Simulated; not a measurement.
# CH3 (doublet): correlated methods under varied settings at distance C1–H3 = 1.080 Å, part 2 of 2

Gaussian basis; the settings change from run to run. The steps go on from the part before.

### Step 7. CISDT/6-31G

in.yaml reads:

```yaml
crystal:
  periodic: [false, false, false]
  atoms:
    - {symbol: C, position_ang: [0.000000, 0.000000, 0.000000]}
    - {symbol: H, position_ang: [1.079931, 0.014026, -0.000321]}
    - {symbol: H, position_ang: [-0.552113, 0.928231, -0.002734]}
    - {symbol: H, position_ang: [-0.527818, -0.942256, 0.003055]}
basis:
  gaussian: {orbitals: 6-31G, point_charges: [{charge: -0.50, position_ang: [6.053, 0.427, -0.489]}]}
magnetization: {spin_polarized: false, initial_magnetization: 1}
correlation: {active_space: {ras: {orbitals: [3, 1, 10], electrons: 7, max_holes: 3, max_particles: 3}, fixed_orbitals: true}}
scf: {lower_state_search: full}
output: {forces: true}
```

Run with:

```bash
dft run in.yaml --threads 1 --pin off --events-out ev --progress --plain --max-ram 2393MiB
```

Output:

```text
Functional definition: HF
  name "HF"
  cite "Fock, Z. Phys. 61, 126 (1930) doi:10.1007/BF01340294"
  parent pbe
  exchange = exact_x
  correlation = 0
223 factors; integrals over basis functions are off by at most 2.9e-4 eV
mean field evaluation 1: about -1075.6789 eV, gradient 1.1e1 eV
mean field evaluation 2: about -1075.6759 eV, gradient 1.1e1 eV
mean field evaluation 4: about -1076.0370 eV, gradient 8.7e-1 eV
mean field evaluation 8: about -1076.0390 eV, gradient 2.2e-7 eV
mean field evaluation 16: about -1076.0169 eV, gradient 2.0e0 eV
mean field evaluation 32: about -1076.0390 eV, gradient 1.7e-2 eV
mean field -1076.03902790 eV, -39.5437049098 hartree, gradient 1.8e-6 eV, S^2 0.750000; 3 other end points of the search recorded, 0 dependent functions left out
reference -1076.03902790 eV, -39.5437049098 hartree; 5, 4 occupied and 10, 11 virtual orbitals, 223 factors
state -1078.63797269 eV, -39.6392143692 hartree
the calculation of the forces begins
Total energy: -1078.63797269 eV, -39.6392143692 hartree
Atom 0 at     0.000000     0.000000     0.000000 Å, force     0.030887    -0.000924     0.007442 eV/Å
Atom 1 at     1.079931     0.014026    -0.000321 Å, force     0.307992     0.007175    -0.005117 eV/Å
Atom 2 at    -0.552113     0.928231    -0.002734 Å, force    -0.168629     0.271206    -0.002588 eV/Å
Atom 3 at    -0.527818    -0.942256     0.003055 Å, force    -0.164616    -0.276856    -0.000779 eV/Å
Dipole moment:     0.025202     0.001430    -0.000679 e Å
```

Run time: 0.39 s. Hardware: 1 thread of Arm Neoverse V1, shared host.

From the report: 23,564 determinants.

### Step 8. BCCD(T) on ROHF/6-31G*

in.yaml reads:

```yaml
crystal:
  periodic: [false, false, false]
  atoms:
    - {symbol: C, position_ang: [0.000000, 0.000000, 0.000000]}
    - {symbol: H, position_ang: [1.079931, 0.014026, -0.000321]}
    - {symbol: H, position_ang: [-0.552113, 0.928231, -0.002734]}
    - {symbol: H, position_ang: [-0.527818, -0.942256, 0.003055]}
basis:
  gaussian: {orbitals: "6-31G*"}
magnetization: {spin_polarized: false, initial_magnetization: 1}
correlation: {method: bccd_t, electrons: valence}
output: {forces: true}
```

The command is unchanged.

Output:

```text
Functional definition: HF
  name "HF"
  cite "Fock, Z. Phys. 61, 126 (1930) doi:10.1007/BF01340294"
  parent pbe
  exchange = exact_x
  correlation = 0
241 factors; integrals over basis functions are off by at most 8.3e-4 eV
mean field evaluation 1: about -1075.9199 eV, gradient 1.2e1 eV
mean field evaluation 2: about -1075.9197 eV, gradient 1.2e1 eV
mean field evaluation 4: about -1076.3316 eV, gradient 9.9e-1 eV
mean field evaluation 8: about -1076.3341 eV, gradient 8.8e-7 eV
mean field evaluation 16: about -1076.3341 eV, gradient 7.1e-2 eV
mean field -1076.33412708 eV, -39.5545496046 hartree, gradient 1.8e-6 eV, S^2 0.750000; 0 other end points of the search recorded, 0 dependent functions left out
1 core orbitals not correlated: weight in the atoms' cores, before any rotation towards them, 1.000 or more for the frozen orbitals, at most 0.000 for the correlated occupied ones
reference -1076.33412708 eV, -39.5545496046 hartree; 4, 3 occupied and 16, 17 virtual orbitals, 241 factors
second order -3.03413654 eV of doubles, -0.06754589 eV of singles
cycle   1  -3.51320650 eV  change   -4.1e-1 eV  update   4.0e-2
cycle   2  -3.63527681 eV  change   -1.2e-1 eV  update   1.4e-2
cycle   3  -3.65274731 eV  change   -1.7e-2 eV  update   5.2e-3
cycle   4  -3.65253535 eV  change    2.1e-4 eV  update   2.1e-3
cycle   5  -3.65273379 eV  change   -2.0e-4 eV  update   6.4e-4
cycle   6  -3.65286777 eV  change   -1.3e-4 eV  update   1.5e-4
cycle   7  -3.65296330 eV  change   -9.6e-5 eV  update   4.6e-5
cycle   8  -3.65297004 eV  change   -6.7e-6 eV  update   1.0e-5
cycle   9  -3.65297418 eV  change   -4.1e-6 eV  update   2.6e-6
perturbative correction -0.05975803 eV, -0.0021960672 hartree
the calculation of the forces begins
Total energy: -1080.04685929 eV, -39.6909899970 hartree
Atom 0 at     0.000000     0.000000     0.000000 Å, force    -0.000007    -0.000000    -0.000000 eV/Å
Atom 1 at     1.079931     0.014026    -0.000321 Å, force     0.162583     0.002112    -0.000048 eV/Å
Atom 2 at    -0.552113     0.928231    -0.002734 Å, force    -0.083117     0.139737    -0.000412 eV/Å
Atom 3 at    -0.527818    -0.942256     0.003055 Å, force    -0.079460    -0.141848     0.000460 eV/Å
Dipole moment:     0.000000     0.000000     0.000000 e Å
```

It took 0.51 s on 1 thread of Arm Neoverse V1, shared host.

From the report: correlation -3.7127 eV; largest double amplitude 0.04.

### Step 9. MRCISD+Q(5,3)/cc-pVDZ

in.yaml: that of step 8 with these lines changed.

```diff
@@ -8,5 +8,4 @@
 basis:
-  gaussian: {orbitals: "6-31G*"}
+  gaussian: {orbitals: cc-pVDZ}
 magnetization: {spin_polarized: false, initial_magnetization: 1}
-correlation: {method: bccd_t, electrons: valence}
-output: {forces: true}
+correlation: {method: fic_mrcisd_q, electrons: outside_noble_gas, active_space: {window: {electrons: 5, orbitals: 3}}}
```

Launched as before.

Output:

```text
Functional definition: HF
  name "HF"
  cite "Fock, Z. Phys. 61, 126 (1930) doi:10.1007/BF01340294"
  parent pbe
  exchange = exact_x
  correlation = 0
259 factors; integrals over basis functions are off by at most 1.4e-3 eV
mean field evaluation 1: about -1075.9965 eV, gradient 1.3e1 eV
mean field evaluation 2: about -1075.9962 eV, gradient 1.3e1 eV
mean field evaluation 4: about -1076.4691 eV, gradient 1.1e0 eV
mean field evaluation 8: about -1076.4726 eV, gradient 2.9e-6 eV
mean field -1076.47260819 eV, -39.5596386918 hartree, gradient 3.0e-6 eV, S^2 0.750000; 0 other end points of the search recorded, 0 dependent functions left out
reference -1076.47260819 eV, -39.5596386918 hartree; 5, 4 occupied and 24, 25 virtual orbitals, 259 factors
state -1076.47260819 eV, -39.5596386918 hartree
contracted CI cycle   1: correlation 0.00000000 eV, 0.0000000000 hartree, residual 1.78e1 eV
contracted CI cycle   2: correlation -3.93151066 eV, -0.1444803517 hartree, residual 2.47e0 eV
contracted CI cycle   3: correlation -4.02423170 eV, -0.1478877873 hartree, residual 5.41e-1 eV
contracted CI cycle   4: correlation -4.02898401 eV, -0.1480624315 hartree, residual 1.18e-1 eV
contracted CI cycle   5: correlation -4.02920047 eV, -0.1480703863 hartree, residual 2.61e-2 eV
contracted CI cycle   6: correlation -4.02921084 eV, -0.1480707674 hartree, residual 5.70e-3 eV
contracted CI cycle   7: correlation -4.02921132 eV, -0.1480707849 hartree, residual 1.25e-3 eV
contracted CI cycle   8: correlation -4.02921134 eV, -0.1480707857 hartree, residual 3.17e-4 eV
state -1076.47260819 eV, -39.5596386918 hartree; corrected -1080.74254776 eV, -39.7165560766 hartree
WARN: 2 active orbitals are nearly empty or full. The corrections depend on them more than the energy does, and are more stable in an active space without them
Total energy: -1080.74254776 eV, -39.7165560766 hartree
```

Run time: 0.33 s. Hardware: 1 thread of Arm Neoverse V1, shared host.

From the report: 1 determinant; active occupations 2.00, 2.00, 1.00. 

### Step 10. CCSDT(Q)/6-31G

in.yaml: that of step 9 with these lines changed.

```diff
@@ -8,4 +8,5 @@
 basis:
-  gaussian: {orbitals: cc-pVDZ}
+  gaussian: {orbitals: 6-31G}
 magnetization: {spin_polarized: false, initial_magnetization: 1}
-correlation: {method: fic_mrcisd_q, electrons: outside_noble_gas, active_space: {window: {electrons: 5, orbitals: 3}}}
+hamiltonian: {xc: {name: r2SCAN}}
+correlation: {method: ccsdt_q, electrons: outside_noble_gas}
```

Same command.

Output:

```text
Functional definition: r2SCAN
  name "r2SCAN"
  cite "Furness, Kaplan, Ning, Perdew & Sun, J. Phys. Chem. Lett. 11, 8208 (2020) doi:10.1021/acs.jpclett.0c02405"
  cite "Furness, Kaplan, Ning, Perdew & Sun, J. Phys. Chem. Lett. 11, 9248 (2020) doi:10.1021/acs.jpclett.0c03077"
  parent r2scan
  parameter k0 = 0.174
  parameter k1 = 0.065
  parameter a1 = 4.9479
  exchange = r2scan_x(k0 = k0, k1 = k1, a1 = a1)
  correlation = r2scan_c
339 factors; integrals over basis functions are off by at most 8.8e-8 eV
mean field evaluation 1: about -1081.0767 eV, gradient 2.6e1 eV
mean field evaluation 2: about -1081.0675 eV, gradient 2.6e1 eV
mean field evaluation 4: about -1082.9802 eV, gradient 4.5e-1 eV
mean field evaluation 8: about -1082.9807 eV, gradient 5.9e-4 eV
mean field -1082.98065153 eV, -39.7988048732 hartree, gradient 7.0e-6 eV, S^2 0.750000; 0 other end points of the search recorded, 0 dependent functions left out
mean field evaluation 16: about -1076.0721 eV, gradient 2.1e0 eV
1 core orbitals not correlated: weight in the atoms' cores, before any rotation towards them, 1.000 or more for the frozen orbitals, at most 0.000 for the correlated occupied ones
reference -1076.00215140 eV, -39.5423497233 hartree; 4, 3 occupied and 10, 11 virtual orbitals, 339 factors
second order -2.08149778 eV of doubles, -0.05865653 eV of singles
cycle   1  -2.48923905 eV  change   -3.5e-1 eV  update   4.2e-2
cycle   2  -2.66954304 eV  change   -1.8e-1 eV  update   1.8e-2
cycle   3  -2.68095571 eV  change   -1.1e-2 eV  update   5.4e-3
cycle   4  -2.68265978 eV  change   -1.7e-3 eV  update   2.3e-3
cycle   5  -2.68315420 eV  change   -4.9e-4 eV  update   8.2e-4
cycle   6  -2.68347245 eV  change   -3.2e-4 eV  update   2.1e-4
cycle   7  -2.68352738 eV  change   -5.5e-5 eV  update   5.8e-5
cycle   8  -2.68351025 eV  change    1.7e-5 eV  update   1.5e-5
cycle   9  -2.68351080 eV  change   -5.5e-7 eV  update   3.5e-6
cycle  10  -2.68351124 eV  change   -4.4e-7 eV  update   1.0e-6
cycle  11  -2.68351100 eV  change    2.4e-7 eV  update   3.3e-7
perturbative correction -0.00224774 eV, -0.0000826030 hartree
Total energy: -1078.68791013 eV, -39.6410495365 hartree
```

Run time: 2.7 s. Hardware: 1 thread of Arm Neoverse V1, shared host.

From the report: correlation -2.6858 eV; T1 0.016; largest double amplitude 0.05. The orbitals are Kohn-Sham ones, so correlation energy and T1 don't compare with those on Hartree-Fock orbitals.

### Step 11. All runs side by side

Where basis and cores are those of an earlier FCI/6-31G run (-1078.7002 eV), and the state is the same kind, the miss against it is given. † marks a result that the program doubts.

| level | correlated | functions | energy (eV) | from FCI (meV) | time |
| --- | --- | --- | --- | --- | --- |
| MRCISD+Q(5,6)/6-31G | outside noble gas | 15 | -1078.7027 | -2.5 | 1.2 s |
| CCSDT(Q) on ROHF/6-31G | outside noble gas | 15 | -1078.7000 | 0.2 | 2.4 s |
| CASCI(3,6)/6-31G † |  | 15 | -1076.1767 |  | 0.06 s |
| BCCD(T) on ROHF/def2-SVPD | valence | 44 | -1080.0896 |  | 1.1 s |
| MP2 on UHF/STO-3G | outside noble gas | 8 | -1064.3662 |  | 0.06 s |
| CISDT/6-31G (beside a point charge) | outside noble gas | 15 | -1078.6380 |  | 0.39 s |
| BCCD(T) on ROHF/6-31G* | valence | 21 | -1080.0469 |  | 0.51 s |
| MRCISD+Q(5,3)/cc-pVDZ † | outside noble gas | 29 | -1080.7425 |  | 0.33 s |
| CCSDT(Q)/6-31G (on r2SCAN orbitals) | outside noble gas | 15 | -1078.6879 | 12.3 | 2.7 s |

### Step 12. Results

What follows sums up all 2 parts.

```
quantity                                       value
    runs                                           9
quickest                  CASCI(3,6)/6-31G †, 0.06 s
 slowest  CCSDT(Q)/6-31G (on r2SCAN orbitals), 2.7 s
```

In words: Total energies in different bases, with other cores or another treatment of relativity can't be set against each other. CCSDT(Q)/6-31G (on r2SCAN orbitals) took 46 times as long as CASCI(3,6)/6-31G †; the jobs differ in more than the method. Among the correlated runs with a miss given, it spans -3 to +12 meV. Cores frozen from Kohn-Sham orbitals shift the total energy.
